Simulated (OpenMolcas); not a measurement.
# C2H5F (SMILES CCF): HF/pcseg-1

Wanted: a calculation of the kind “frequencies at the given shape” of C2H5F. 

The results are computed with OpenMolcas 26.06.

3 further runs of the same task are left out: 1 that didn't finish, 2 set aside as unsound or not needed.

**Experimental background.**

From NIST CCCBDB, for the gas: dipole moment 1.96 D.

The runs below are set against these values where they give the same quantity.

## Step 1: The system as given

C2H5F has 8 atoms, charge 0, and is taken as a singlet. SMILES: `CCF`. Geometry: relaxed at PBE0-D4/def2-TZVP.

Bond lengths: C1–C2 1.504 Å, C2–F3 1.386 Å, C1–H4 1.093 Å, C1–H5 1.092 Å, C1–H6 1.091 Å, C2–H7 1.094 Å, C2–H8 1.094 Å. Some angles: C1–C2–F3 110.1°, C1–C2–H7 111.6°, C1–C2–H8 111.6°, F3–C2–H7 107.4°, F3–C2–H8 107.4°, C2–C1–H4 109.9°, C2–C1–H5 110.8°, C2–C1–H6 110.8°, H7–C2–H8 108.6°, H4–C1–H5 108.4°.

## Step 2: A calculation of the kind “frequencies at the given shape” at HF/pcseg-1

The input, job.inp:

```
* C2H5F Hartree-Fock
>>> EXPORT MOLCAS_PRINT=2

&gateway
  baslib
  $CurrDir
  coord
  8
  angstrom
  C       -0.431700       0.566900      -0.264600
  C        0.378400      -0.599100       0.230500
  F        1.663300      -0.186400       0.546500
  H       -1.443900       0.237400      -0.512600
  H        0.018600       0.998500      -1.160400
  H       -0.500300       1.343000       0.499800
  H        0.464000      -1.381500      -0.529800
  H       -0.056300      -1.036000       1.134800
  basis
  pcseg-1
  group
  NoSym

&seward

&scf
  prorbitals
  1 1

&mckinley
```

The basis set pcseg-1 is read from a file made from the Basis Set Exchange's data (not shown).

Started as:

```sh
$ export MOLCAS_MEM=1860
$ pymolcas job.inp > job.log
```

What it wrote:

```text
--- Start Module: gateway ---
[...]
--- Stop Module: gateway /rc=_RC_ALL_IS_WELL_ ---
[...]
      Basis functions           67
[...]
       Convergence after  10 Iterations
[...]
::    Total SCF energy                               -178.0313609769
[...]
      Total spin, S                                     0.0000000000
[...]
      Total electronic charge=   26.000000
      Total            charge=   -0.000000
[...]
      Dipole Moment (debye):
      Origin of the operator (angstrom)=    0.6127   -0.0784    0.1957
                   X= -2.1424E+00               Y= -5.1617E-01               Z= -5.6254E-01           Total=  2.2744E+00
      Quadrupole Moment (debye*angstrom):
[...]
--- Start Module: mckinley ---
[...]
--- Stop Module: mckinley /rc=_RC_INVOKED_OTHER_MODULE_ ---
[...]
--- Start Module: mclr ---
[...]
     Frequency:         0.02      0.03      0.04     79.28     84.66    174.79
[...]
     Frequency:       354.68    452.81    915.85    958.11   1141.45   1220.77
[...]
        Frequency:         3156.09 cm-1
      ---------------------------------
[...]
        Frequency:         3197.90 cm-1
      ---------------------------------
[...]
        Frequency:         3222.56 cm-1
      ---------------------------------
[...]
        Frequency:         3239.20 cm-1
      ---------------------------------
[...]
--- Stop Module: mclr /rc=_RC_ALL_IS_WELL_ ---
[...]
```

Wall time 9 s (1 thread of Arm Neoverse V1, shared host); peak memory 0.41 GiB.

## Step 3: Results

Level: HF/pcseg-1.

| quantity | value |
| --- | --- |
| total energy | -178.03136 Eh |
| dipole moment | 2.27 D |
| HOMO energy | -13.53 eV |
| LUMO energy | 4.36 eV |
| HOMO–LUMO gap | 17.89 eV |
| lowest harmonic wavenumber | 355 cm⁻¹ |
| highest harmonic wavenumber | 3239 cm⁻¹ |

**Reading.** All 18 modes are real. The vibrations are taken at a shape not relaxed at this level, so they aren't the harmonic values of a minimum. Mulliken charges run from -0.46 on F3 to +0.25 on C2. Experiment gives 1.96 D for the dipole moment (NIST CCCBDB), so the computed value is 0.31 D (16 %) too high.
